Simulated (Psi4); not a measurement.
# NS (Mononitrogen monosulfide): UM06-L/cc-pVTZ

Aim: the vertical doublet–quartet gap of NS (Mononitrogen monosulfide) at UM06-L/cc-pVTZ, from 2 runs. 

The results are computed with Psi4 1.11.

4 further runs of the same task are left out: 4 that didn't finish.

**What was measured.**

From NIST CCCBDB, for the gas: dipole moment 1.81 D.

How close the calculation comes is told below.

### Step 1. Starting point

The species is NS (2 atoms), meant as a doublet with charge 0. As SMILES, `[N]=S`. Geometry: relaxed at PBE0-D4/def2-TZVP.

Bond lengths: N1–S2 1.486 Å.

### Step 2. Energy and gradient at UM06-L/cc-pVTZ

input.json reads:

```json
{
 "schema_name": "qcschema_input",
 "schema_version": 1,
 "molecule": {
  "schema_name": "qcschema_molecule",
  "schema_version": 2,
  "symbols": ["N", "S"],
  "geometry": [0.0, 0.0, -0.02120273, 0.0, 0.0, 2.7862122],
  "molecular_charge": 0,
  "molecular_multiplicity": 2,
  "fix_symmetry": "c1"
 },
 "driver": "gradient",
 "model": {
  "method": "m06-l",
  "basis": "cc-pVTZ"
 },
 "keywords": {
  "reference": "uks",
  "puream": true,
  "e_convergence": 1e-09,
  "d_convergence": 1e-08,
  "scf_type": "pk",
  "dft_radial_points": 99,
  "dft_spherical_points": 590,
  "maxiter": 100,
  "scf_properties": ["MAYER_INDICES", "DIPOLE", "MULLIKEN_CHARGES"]
 }
}
```

Command:

```console
$ psi4 --qcschema input.json -n 1 --memory 2200MB
```

stdout:

```text
[...]
  Running in c1 symmetry.
[...]
  Nuclear repulsion =   39.894352203933032
[...]
  Multiplicity = 2
[...]
  Nalpha       = 12
  Nbeta        = 11
[...]
    Number of basis functions: 64
[...]
   @UKS iter   1:  -452.63368658278040   -1.90861e-02   1.15799e-02 ADIIS/DIIS
[...]
   @UKS iter  13:  -452.88494375891685   -1.93268e-12   2.96279e-09 DIIS
[...]
   @S^2 Observed:                7.543014174E-01
[...]
    Orbital Energies [Eh]
    ---------------------
    Alpha Occupied:
       1A    -88.612384     2A    -14.246986     3A     -7.961979
       4A     -5.872467     5A     -5.869183     6A     -5.866894
       7A     -0.911540     8A     -0.576144     9A     -0.376204
      10A     -0.370972    11A     -0.354393    12A     -0.176821
    Alpha Virtual:
      13A     -0.161963    14A      0.036647    15A      0.278987
      16A      0.287420    17A      0.287467    18A      0.291452
      19A      0.298314    20A      0.335976    21A      0.407361
      22A      0.410880    23A      0.425556    24A      0.500383
      25A      0.514122    26A      0.812112    27A      0.839931
[...]
  @UKS Final Energy:  -452.88494375891685
   => Energetics <=
    Nuclear Repulsion Energy =             39.8943522039330318
    One-Electron Energy =                -702.8959931122626585
    Two-Electron Energy =                 242.6253795326324507
    DFT Exchange-Correlation Energy =     -32.5086823832197283
    Empirical Dispersion Energy =           0.0000000000000000
    VV10 Nonlocal Energy =                  0.0000000000000000
    Total Energy =                       -452.8849437589168474
[...]
 Multipole Moments:
 ------------------------------------------------------------------------------------
     Multipole            Electronic (a.u.)      Nuclear  (a.u.)        Total (a.u.)
 ------------------------------------------------------------------------------------
 L = 1.  Multiply by 2.5417464519 to convert [e a0] to [Debye]
 Dipole X            :          0.0000000            0.0000000            0.0000000
 Dipole Y            :          0.0000000            0.0000000            0.0000000
 Dipole Z            :          0.6807681            0.0149414            0.6957095
 Magnitude           :                                                    0.6957095
[...]
  Mulliken Charges: (a.u.)
   Center  Symbol    Alpha    Beta     Spin     Total
       1     N     3.93238  3.32898  0.60340 -0.26136
       2     S     8.06762  7.67102  0.39660  0.26136
   Total alpha = 12.00000, Total beta = 11.00000, Total charge = -0.00000
  Mayer Bond Indices:
  Total Bond Index:
  Irrep: 1 Size: 2 x 2
                 1                   2
[...]
  -Total Gradient:
     Atom            X                  Y                   Z
    ------   -----------------  -----------------  -----------------
       1        0.000000000000     0.000000000000     0.018354359555
       2        0.000000000000    -0.000000000001    -0.018390107126
[...]
```

The result, in JSON:

```text
{
 "driver": "gradient",
 "model": {
  "method": "m06-l",
  "basis": "cc-pVTZ"
 },
 "success": true,
 "return_result": [1.1148202015037159e-13, 1.942382732074457e-14, 0.018354359555185606, 3.283686420492266e-13, -6.892131799315353e-13, -0.018390107126433908],
 "properties": {
  "calcinfo_nbasis": 64,
  "calcinfo_nmo": 64,
  "calcinfo_nalpha": 12,
  "calcinfo_nbeta": 11,
  "calcinfo_natom": 2,
  "nuclear_repulsion_energy": 39.89435220393303,
  "return_energy": -452.88494375891685,
  "return_gradient": [1.1148202015037159e-13, 1.942382732074457e-14, 0.018354359555185606, 3.283686420492266e-13, -6.892131799315353e-13, -0.018390107126433908],
  "scf_one_electron_energy": -702.8959931122627,
  "scf_two_electron_energy": 242.62537953263245,
  "scf_xc_energy": -32.50868238321973,
  "scf_dipole_moment": [4.25913610360881e-15, 3.992953893797626e-14, 0.6957095488381514],
  "scf_total_energy": -452.88494375891685,
  "scf_total_gradient": [1.1148202015037159e-13, 1.942382732074457e-14, 0.018354359555185606, 3.283686420492266e-13, -6.892131799315353e-13, -0.018390107126433908],
  "scf_iterations": 13
 }
}
```

Wall time 33 s (1 thread of Intel Xeon at 2.50GHz (Skylake/Cascade Lake), shared host); peak memory 0.93 GiB.

### Step 3. The quartet

ns.xyz reads:

```xyz
2
NS
N      0.000000     0.000000    -0.011220
S      0.000000     0.000000     1.474400
```

calc.py reads:

```python
import psi4

psi4.set_memory('2200 MB')
psi4.set_num_threads(1)
psi4.set_output_file('run.log', False)

with open('ns.xyz') as f:
    atoms = ''.join(f.readlines()[2:])
mol = psi4.geometry('0 4\n' + atoms + 'symmetry c1\nno_reorient\nno_com')

psi4.set_options({
    'basis': 'cc-pVTZ',
    'reference': 'uks',
    'puream': True,
    'e_convergence': 1e-09,
    'd_convergence': 1e-08,
    'scf_type': 'pk',
    'dft_radial_points': 99,
    'dft_spherical_points': 590,
    'maxiter': 100,
})

e, wfn = psi4.gradient("m06-l", molecule=mol, return_wfn=True)
psi4.oeprop(wfn, "LOWDIN_CHARGES", "DIPOLE", "QUADRUPOLE")
print('gradient / Eh bohr^-1')
print(e.np.round(6))
print(f'energy = {wfn.energy():.10f} Eh')
for k, v in sorted(psi4.core.scalar_variables().items()):
    print(f'{k:45s} {v:18.10f}')
```

Command:

```console
$ python calc.py
```

run.log:

```text
[...]
  Running in c1 symmetry.
[...]
  Nuclear repulsion =   39.894352253631482
[...]
  Multiplicity = 4
[...]
  Nalpha       = 13
  Nbeta        = 10
[...]
    Number of basis functions: 64
[...]
   @UKS iter   1:  -452.61842802812248   -3.82756e-03   8.40654e-03 DIIS/ADIIS
[...]
   @UKS iter  42:  -452.74994728437497   -2.44427e-12   2.49050e-09 DIIS
[...]
   @S^2 Observed:                3.764676937E+00
[...]
    Orbital Energies [Eh]
    ---------------------
    Alpha Occupied:
       1A    -88.625527     2A    -14.221745     3A     -7.973155
       4A     -5.890236     5A     -5.880566     6A     -5.876812
       7A     -0.959919     8A     -0.597743     9A     -0.428520
      10A     -0.395324    11A     -0.363722    12A     -0.214590
      13A     -0.187628
    Alpha Virtual:
      14A      0.024115    15A      0.257009    16A      0.258090
      17A      0.262750    18A      0.273010    19A      0.289330
      20A      0.331848    21A      0.380305    22A      0.404105
      23A      0.418783    24A      0.493338    25A      0.499255
[...]
  @UKS Final Energy:  -452.74994728437497
   => Energetics <=
    Nuclear Repulsion Energy =             39.8943522536314816
    One-Electron Energy =                -702.6037282274274958
    Two-Electron Energy =                 242.5643456993206257
    DFT Exchange-Correlation Energy =     -32.6049170098995518
    Empirical Dispersion Energy =           0.0000000000000000
    VV10 Nonlocal Energy =                  0.0000000000000000
    Total Energy =                       -452.7499472843749686
[...]
  -Total Gradient:
     Atom            X                  Y                   Z
    ------   -----------------  -----------------  -----------------
       1        0.000000000208    -0.000000000080     0.194926611390
       2       -0.000000000210     0.000000000081    -0.194852182643
[...]
 Multipole Moments:
 ------------------------------------------------------------------------------------
     Multipole            Electronic (a.u.)      Nuclear  (a.u.)        Total (a.u.)
 ------------------------------------------------------------------------------------
 L = 1.  Multiply by 2.5417464519 to convert [e a0] to [Debye]
 Dipole X            :         -0.0000000            0.0000000           -0.0000000
 Dipole Y            :          0.0000000            0.0000000            0.0000000
 Dipole Z            :        -43.8380617           44.4309761            0.5929144
 Magnitude           :                                                    0.5929144
 L = 2.  Multiply by 1.3450342976 to convert [e a0^2] to [Debye ang]
 Quadrupole XX       :        -13.6586209            0.0000000          -13.6586209
 Quadrupole XY       :         -0.4018037            0.0000000           -0.4018037
[...]
```

The script printed:

```text
gradient / Eh bohr^-1
[[ 0.       -0.        0.194927]
 [-0.        0.       -0.194852]]
energy = -452.7499472844 Eh
CURRENT ENERGY                                   -452.7499472844
CURRENT REFERENCE ENERGY                         -452.7499472844
DD SOLVATION ENERGY                                 0.0000000000
DFT FUNCTIONAL TOTAL ENERGY                      -452.7499472844
DFT TOTAL ENERGY                                 -452.7499472844
DFT VV10 ENERGY                                     0.0000000000
DFT XC ENERGY                                     -32.6049170099
GRID ELECTRONS ALPHA                               12.9999999458
GRID ELECTRONS BETA                                 9.9999999587
GRID ELECTRONS TOTAL                               22.9999999045
NUCLEAR REPULSION ENERGY                           39.8943522536
ONE-ELECTRON ENERGY                              -702.6037282274
PCM POLARIZATION ENERGY                             0.0000000000
PE ENERGY                                           0.0000000000
SCF ITERATION ENERGY                             -452.7499472844
SCF ITERATIONS                                     42.0000000000
SCF TOTAL ENERGY                                 -452.7499472844
TWO-ELECTRON ENERGY                               242.5643456993
XC GRID RADIAL POINTS                              99.0000000000
XC GRID SPHERICAL POINTS                          590.0000000000
XC GRID TOTAL POINTS                           108960.0000000000
```

Wall time 69 s (1 thread of Intel Xeon at 2.50GHz (Skylake/Cascade Lake), shared host); peak memory 0.92 GiB.

### Step 4. What came out

At UM06-L/cc-pVTZ:

| quantity | value |
| --- | --- |
| doublet: total energy | -452.88494 Eh |
| doublet: dipole moment | 1.77 D |
| doublet: HOMO energy (highest over α and β) | -4.81 eV |
| doublet: LUMO energy (lowest over α and β) | -4.41 eV |
| doublet: ⟨S²⟩ | 0.754 |
| doublet: largest force on an atom | 0.946 eV/Å |
| quartet: total energy | -452.74995 Eh |
| quartet: dipole moment | 1.51 D |
| quartet: HOMO energy (highest over α and β) | -5.11 eV |
| quartet: ⟨S²⟩ | 3.765 |
| quartet: largest force on an atom | 10.024 eV/Å |
| vertical energy of the quartet above the doublet | 3.673 eV |

**Reading.** At this shape the quartet lies 3.67 eV (354 kJ/mol) above the doublet. The largest force (doublet) is 0.95 eV/Å: the shape isn't a stationary point for this species at this level. The measured dipole moment is 1.81 D (NIST CCCBDB); the computed value is 0.04 D (2.3 %) too low.
